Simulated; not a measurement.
Q: TiCo (CsCl type, space group No. 221) is relaxed with PBE (plane waves, PAW). What lattice parameters of the conventional cell result?

A: a = 2.986 Å.

Measured, for comparison: a (Å) 2.995 [room temperature; as given in arXiv:1910.09660] against 2.986. The calculation is for a static lattice.

Space group Pm-3m (CsCl type). The cell was relaxed with PBE under the symmetry of its start. Magnetic state: ferromagnetic, chosen from 3 collinear starts compared on coarse meshes (ties went to the first, and starts can fall back to one state), not a proven ground state.

Potentials: the later of the program's two PAW sets.
